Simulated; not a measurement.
**MgSiH2 (triplet): correlated methods under varied settings at scale of all distances = 1.317**

What do other methods and options give for MgSiH2 (triplet) at this geometry, and how long do they take?

The runs use an electronic-structure code, Gaussian basis; the settings change from run to run.

23 further runs of the same task are left out: 4 for a known fault of the program, 13 that didn't finish, 6 set aside as unsound or not needed. Runs told in other sessions of the task aren't counted.

**1. The system**

The geometry derives from a PBE0/def2-TZVP stationary point (not a proven minimum). All distances are scaled together.

4 atoms, charge 0, spin multiplicity 3.

Atoms are counted from 1 here; the program's logs count them from 0.

No contacts short enough for the rule that draws bonds.

**2. CASSCF(4,3)/cc-pVDZ**

Contents of in.yaml:

```yaml
crystal:
  periodic: [false, false, false]
  atoms:
    - {symbol: Si, position_ang: [0.000000, -0.109603, 1.547682]}
    - {symbol: Mg, position_ang: [0.000000, 0.071944, -1.743874]}
    - {symbol: H, position_ang: [0.000000, 1.324922, 2.905727]}
    - {symbol: H, position_ang: [0.000000, -0.005730, -3.979753]}
basis:
  gaussian: {orbitals: cc-pVDZ}
magnetization: {spin_polarized: false, initial_magnetization: 2}
hamiltonian: {pseudopotentials: {relativity: scalar}}
correlation: {active_space: {window: {electrons: 4, orbitals: 3}}}
accuracy: high
scf: {lower_state_search: off}
output: {forces: true}
```

On the command line:

```
$ dft run in.yaml --threads 1 --pin off --events-out ev --progress --plain --max-ram 2393MiB
```

Output:

```text
Functional definition: HF
  name "HF"
  cite "Fock, Z. Phys. 61, 126 (1930) doi:10.1007/BF01340294"
  parent pbe
  exchange = exact_x
  correlation = 0
these checks for a lower state are left out or cut short: stability, starts, cluster_reference, orbital_swaps, neighbouring_geometries, increment
920 factors; integrals over basis functions are off by at most 3.6e-9 eV
mean field evaluation 1: about -13342.2396 eV, gradient 7.2e0 eV
mean field evaluation 2: about -13342.2647 eV, gradient 7.2e0 eV
mean field evaluation 4: about -13343.0879 eV, gradient 1.3e0 eV
mean field evaluation 8: about -13343.1467 eV, gradient 4.5e-1 eV
mean field evaluation 16: about -13343.1689 eV, gradient 1.3e-4 eV
mean field -13343.16888979 eV, -490.3524123752 hartree, gradient 1.8e-8 eV, S^2 2.000000; 0 other end points of the search recorded, 0 dependent functions left out
reference -13343.16888979 eV, -490.3524123752 hartree; 15, 13 occupied and 31, 33 virtual orbitals, 920 factors
state -13343.16888979 eV, -490.3524123752 hartree
the calculation of the forces begins
Total energy: -13343.16888979 eV, -490.3524123752 hartree
Relativity: scalar
Atom 0 at     0.000000    -0.109603     1.547682 Å, force     0.000000     2.024827     0.911722 eV/Å
Atom 1 at     0.000000     0.071944    -1.743874 Å, force    -0.000000     0.000375    -0.958992 eV/Å
Atom 2 at     0.000000     1.324922     2.905727 Å, force    -0.000000    -2.089114    -2.271386 eV/Å
Atom 3 at     0.000000    -0.005730    -3.979753 Å, force     0.000000     0.063912     2.318657 eV/Å
Dipole moment:     0.000000    -0.136471    -0.315094 e Å
Checks for a lower state left out: stability, starts, cluster_reference, orbital_swaps, neighbouring_geometries, increment
```

Run time: 0.99 s. Hardware: 1 thread of Arm Neoverse V2, shared host.

From the report: 9 determinants; active occupations 2.00, 1.00, 1.00. With so small a space the active step adds no correlation: the energy is the mean field's.

**3. BCCD(T) on ROHF/def2-mTZVP**

in.yaml, as its differences from that of step 2:

```diff
@@ -8,8 +8,5 @@
 basis:
-  gaussian: {orbitals: cc-pVDZ}
+  gaussian: {orbitals: def2-mTZVP}
 magnetization: {spin_polarized: false, initial_magnetization: 2}
 hamiltonian: {pseudopotentials: {relativity: scalar}}
-correlation: {active_space: {window: {electrons: 4, orbitals: 3}}}
-accuracy: high
-scf: {lower_state_search: off}
-output: {forces: true}
+correlation: {method: bccd_t, electrons: outside_noble_gas, diis_vectors: 12}
```

Same command.

Output:

```text
Functional definition: HF
  name "HF"
  cite "Fock, Z. Phys. 61, 126 (1930) doi:10.1007/BF01340294"
  parent pbe
  exchange = exact_x
  correlation = 0
401 factors; integrals over basis functions are off by at most 6.0e-4 eV
mean field evaluation 1: about -13342.0057 eV, gradient 7.1e0 eV
mean field evaluation 2: about -13342.0069 eV, gradient 7.1e0 eV
mean field evaluation 4: about -13342.7258 eV, gradient 1.2e0 eV
mean field evaluation 8: about -13342.7997 eV, gradient 1.4e-1 eV
mean field evaluation 16: about -13342.7245 eV, gradient 1.2e0 eV
mean field evaluation 32: about -13342.8000 eV, gradient 2.3e-4 eV
mean field evaluation 64: about -13342.7959 eV, gradient 5.0e-1 eV
mean field evaluation 96: about -13341.8541 eV, gradient 2.0e-3 eV
mean field evaluation 128: about -13340.4370 eV, gradient 3.3e-1 eV
mean field evaluation 160: about -13339.4159 eV, gradient 5.2e-1 eV
mean field evaluation 192: about -13341.8541 eV, gradient 4.6e-3 eV
mean field evaluation 224: about -13339.0893 eV, gradient 2.9e0 eV
mean field evaluation 256: about -13337.3125 eV, gradient 1.4e1 eV
mean field evaluation 288: about -13340.2085 eV, gradient 5.4e0 eV
mean field evaluation 320: about -13339.7402 eV, gradient 4.0e-1 eV
mean field evaluation 352: about -13330.5298 eV, gradient 1.9e1 eV
mean field -13342.80003133 eV, -490.3388570767 hartree, gradient 5.5e-6 eV, S^2 2.000000; 13 other end points of the search recorded, 0 dependent functions left out
mean field evaluation 384: about -13342.8162 eV, gradient 1.9e0 eV
mean field evaluation 416: about -13342.1753 eV, gradient 3.6e-3 eV
determinant -13342.80003133 eV, -490.3388570767 hartree, with singles and doubles -13346.15660886 eV, -490.4622090258 hartree
determinant -13341.85414871 eV, -490.3040965314 hartree, with singles and doubles -13345.24856985 eV, -490.4288392077 hartree
determinant -13340.43374225 eV, -490.2518975571 hartree, with singles and doubles -13344.22152569 eV, -490.3910960308 hartree
determinant -13340.25171003 eV, -490.2452079962 hartree, with singles and doubles -13344.02679675 eV, -490.3839398744 hartree
determinant -13339.74304254 eV, -490.2265148106 hartree, with singles and doubles -13342.89977576 eV, -490.3425226169 hartree
determinant -13339.41696110 eV, -490.2145315387 hartree, with singles and doubles -13342.88363868 eV, -490.3419295901 hartree
10 core orbitals not correlated: weight in the atoms' cores, before any rotation towards them, 1.000 or more for the frozen orbitals, at most 0.000 for the correlated occupied ones
reference -13342.80003133 eV, -490.3388570767 hartree; 5, 3 occupied and 27, 29 virtual orbitals, 401 factors
second order -2.29285673 eV of doubles, -0.06875132 eV of singles
cycle   1  -3.35042438 eV  change   -5.4e-2 eV  update   2.3e-2
cycle   2  -3.35387237 eV  change   -3.4e-3 eV  update   9.7e-3
cycle   3  -3.35596206 eV  change   -2.1e-3 eV  update   7.5e-3
cycle   4  -3.35494491 eV  change    1.0e-3 eV  update   5.6e-3
cycle   5  -3.35412980 eV  change    8.2e-4 eV  update   3.4e-3
cycle   6  -3.35350862 eV  change    6.2e-4 eV  update   1.5e-3
cycle   7  -3.35398262 eV  change   -4.7e-4 eV  update   7.3e-4
cycle   8  -3.35461132 eV  change   -6.3e-4 eV  update   4.6e-4
cycle   9  -3.35469729 eV  change   -8.6e-5 eV  update   2.4e-4
cycle  10  -3.35458188 eV  change    1.2e-4 eV  update   1.1e-4
cycle  11  -3.35457071 eV  change    1.1e-5 eV  update   5.3e-5
cycle  12  -3.35457969 eV  change   -9.0e-6 eV  update   2.8e-5
cycle  13  -3.35458599 eV  change   -6.3e-6 eV  update   1.5e-5
cycle  14  -3.35459020 eV  change   -4.2e-6 eV  update   7.6e-6
perturbative correction -0.11857176 eV, -0.0043574317 hartree
Total energy: -13346.27319328 eV, -490.4664934243 hartree
Relativity: scalar
```

It took 2.6 s on 1 thread of Arm Neoverse V2, shared host.

From the report: correlation -3.4732 eV; largest double amplitude 0.10.

**4. CASCI(8,7)/6-31G**

in.yaml, as its differences from that of step 3:

```diff
@@ -8,5 +8,4 @@
 basis:
-  gaussian: {orbitals: def2-mTZVP}
+  gaussian: {orbitals: 6-31G}
 magnetization: {spin_polarized: false, initial_magnetization: 2}
-hamiltonian: {pseudopotentials: {relativity: scalar}}
-correlation: {method: bccd_t, electrons: outside_noble_gas, diis_vectors: 12}
+correlation: {active_space: {window: {electrons: 8, orbitals: 7}, fixed_orbitals: true}}
```

The command is unchanged.

Output:

```text
Functional definition: HF
  name "HF"
  cite "Fock, Z. Phys. 61, 126 (1930) doi:10.1007/BF01340294"
  parent pbe
  exchange = exact_x
  correlation = 0
336 factors; integrals over basis functions are off by at most 1.9e-4 eV
mean field evaluation 1: about -13318.7600 eV, gradient 6.2e0 eV
mean field evaluation 2: about -13318.7696 eV, gradient 6.2e0 eV
mean field evaluation 4: about -13319.5043 eV, gradient 1.1e0 eV
mean field evaluation 8: about -13319.5757 eV, gradient 1.1e-1 eV
mean field evaluation 16: about -13318.5801 eV, gradient 2.2e-1 eV
mean field evaluation 32: about -13319.5746 eV, gradient 7.7e-2 eV
mean field -13319.57588542 eV, -489.4853854565 hartree, gradient 2.1e-6 eV, S^2 2.000000; 8 other end points of the search recorded, 0 dependent functions left out
reference -13319.57588542 eV, -489.4853854565 hartree; 15, 13 occupied and 15, 17 virtual orbitals, 336 factors
state -13319.89908766 eV, -489.4972629198 hartree
Total energy: -13319.89908766 eV, -489.4972629198 hartree
```

It took 0.33 s on 1 thread of Arm Neoverse V2, shared host.

From the report: 600 determinants; active occupations 2.00, 1.99, 1.97, 1.00, 1.00, 0.04, 0.01.

**5. CCSD(T) on ROHF/6-31G**

in.yaml, as its differences from that of step 4:

```diff
@@ -10,2 +10,3 @@
 magnetization: {spin_polarized: false, initial_magnetization: 2}
-correlation: {active_space: {window: {electrons: 8, orbitals: 7}, fixed_orbitals: true}}
+correlation: {method: ccsd_t, electrons: outside_noble_gas, diis_vectors: 4}
+output: {forces: true}
```

Same command.

Output:

```text
Functional definition: HF
  name "HF"
  cite "Fock, Z. Phys. 61, 126 (1930) doi:10.1007/BF01340294"
  parent pbe
  exchange = exact_x
  correlation = 0
336 factors; integrals over basis functions are off by at most 1.9e-4 eV
mean field evaluation 1: about -13318.7600 eV, gradient 6.2e0 eV
mean field evaluation 2: about -13318.7696 eV, gradient 6.2e0 eV
mean field evaluation 4: about -13319.5043 eV, gradient 1.1e0 eV
mean field evaluation 8: about -13319.5757 eV, gradient 1.1e-1 eV
mean field evaluation 16: about -13319.4794 eV, gradient 1.1e0 eV
mean field evaluation 32: about -13318.5805 eV, gradient 1.3e-6 eV
mean field evaluation 64: about -13318.5805 eV, gradient 5.8e-4 eV
mean field evaluation 96: about -13317.7782 eV, gradient 3.8e0 eV
mean field evaluation 128: about -13316.3321 eV, gradient 3.3e0 eV
mean field evaluation 160: about -13316.5593 eV, gradient 4.0e-2 eV
mean field evaluation 192: about -13317.5100 eV, gradient 4.8e0 eV
mean field evaluation 224: about -13316.9803 eV, gradient 1.4e0 eV
mean field evaluation 256: about -13313.0278 eV, gradient 1.6e-2 eV
mean field evaluation 288: about -13316.8610 eV, gradient 1.6e0 eV
mean field evaluation 320: about -13319.5718 eV, gradient 2.9e-1 eV
mean field -13319.57588542 eV, -489.4853854565 hartree, gradient 2.1e-6 eV, S^2 2.000000; 14 other end points of the search recorded, 0 dependent functions left out
mean field evaluation 352: about -13319.5179 eV, gradient 2.4e0 eV
mean field evaluation 384: about -13318.7904 eV, gradient 2.1e-3 eV
determinant -13319.57588542 eV, -489.4853854565 hartree, with singles and doubles -13322.18293956 eV, -489.5811929290 hartree
determinant -13318.58050277 eV, -489.4488058187 hartree, with singles and doubles -13321.18324947 eV, -489.5444549958 hartree
determinant -13317.19602790 eV, -489.3979273055 hartree, with singles and doubles -13320.20916493 eV, -489.5086580492 hartree
determinant -13317.03269966 eV, -489.3919251034 hartree, with singles and doubles -13320.00474691 eV, -489.5011458255 hartree
determinant -13316.55932740 eV, -489.3745289937 hartree, with singles and doubles -13318.91343623 eV, -489.4610408977 hartree
determinant -13316.39074409 eV, -489.3683336714 hartree, with singles and doubles -13319.50647580 eV, -489.4828346999 hartree
determinant -13316.21105925 eV, -489.3617303756 hartree, with singles and doubles -13319.14326225 eV, -489.4694868480 hartree
determinant -13316.15886400 eV, -489.3598122355 hartree, with singles and doubles -13319.10437863 eV, -489.4680579016 hartree
10 core orbitals not correlated: weight in the atoms' cores, before any rotation towards them, 1.000 or more for the frozen orbitals, at most 0.000 for the correlated occupied ones
reference -13319.57588542 eV, -489.4853854565 hartree; 5, 3 occupied and 15, 17 virtual orbitals, 336 factors
second order -1.64485041 eV of doubles, -0.04452945 eV of singles
cycle   1  -2.60697250 eV  change    8.2e-5 eV  update   2.4e-3
cycle   2  -2.60699449 eV  change   -2.2e-5 eV  update   1.8e-3
cycle   3  -2.60722292 eV  change   -2.3e-4 eV  update   1.2e-3
cycle   4  -2.60770385 eV  change   -4.8e-4 eV  update   5.8e-4
cycle   5  -2.60812644 eV  change   -4.2e-4 eV  update   2.4e-4
cycle   6  -2.60832847 eV  change   -2.0e-4 eV  update   1.5e-4
cycle   7  -2.60844211 eV  change   -1.1e-4 eV  update   1.0e-4
cycle   8  -2.60836494 eV  change    7.7e-5 eV  update   4.9e-5
cycle   9  -2.60830679 eV  change    5.8e-5 eV  update   2.2e-5
cycle  10  -2.60827950 eV  change    2.7e-5 eV  update   1.2e-5
cycle  11  -2.60827630 eV  change    3.2e-6 eV  update   7.3e-6
cycle  12  -2.60827863 eV  change   -2.3e-6 eV  update   5.1e-6
cycle  13  -2.60828299 eV  change   -4.4e-6 eV  update   3.5e-6
cycle  14  -2.60828738 eV  change   -4.4e-6 eV  update   2.5e-6
cycle  15  -2.60828863 eV  change   -1.3e-6 eV  update   1.5e-6
cycle  16  -2.60828838 eV  change    2.5e-7 eV  update   9.7e-7
cycle  17  -2.60828766 eV  change    7.2e-7 eV  update   6.7e-7
cycle  18  -2.60828737 eV  change    2.9e-7 eV  update   3.7e-7
perturbative correction -0.06863026 eV, -0.0025221155 hartree
the calculation of the forces begins
Total energy: -13322.25280305 eV, -489.5837603649 hartree
Atom 0 at     0.000000    -0.109603     1.547682 Å, force    -0.000000     1.383675     0.519899 eV/Å
Atom 1 at     0.000000     0.071944    -1.743874 Å, force     0.000000     0.017839    -0.506370 eV/Å
Atom 2 at     0.000000     1.324922     2.905727 Å, force     0.000000    -1.437253    -1.589283 eV/Å
Atom 3 at     0.000000    -0.005730    -3.979753 Å, force    -0.000000     0.035739     1.575754 eV/Å
Dipole moment:    -0.000000    -0.094175    -0.263382 e Å
```

Run time: 1.6 s. Hardware: 1 thread of Arm Neoverse V2, shared host.

From the report: correlation -2.6769 eV; T1 0.040; largest double amplitude 0.10.

**6. All runs side by side**

Where basis and cores are those of an earlier FCI/6-31G run (-13322.2977 eV), and the records show the same count of frozen orbitals and kind of state, the miss against it is given; a blank cell means that this couldn't be shown.

```
                                      level         correlated  functions  energy (eV)  from FCI (meV)    time
       CASSCF(4,3)/cc-pVDZ (relativity set)                            46  -13343.1689                  0.99 s
BCCD(T) on ROHF/def2-mTZVP (relativity set)  outside noble gas         42  -13346.2732                   2.6 s
                           CASCI(8,7)/6-31G                            30  -13319.8991          2398.6  0.33 s
                      CCSD(T) on ROHF/6-31G  outside noble gas         30  -13322.2528            44.9   1.6 s
```

**7. What came out**

| quantity | value |
| --- | --- |
| runs | 4 |
| quickest | CASCI(8,7)/6-31G, 0.33 s |
| slowest | BCCD(T) on ROHF/def2-mTZVP (relativity set), 2.6 s |

**Reading.** Total energies in different bases, with other cores or another treatment of relativity can't be set against each other. BCCD(T) on ROHF/def2-mTZVP (relativity set) took 8 times as long as CASCI(8,7)/6-31G; the jobs differ in more than the method. Hartree-Fock, CASSCF and CASCI lack dynamic correlation by design.
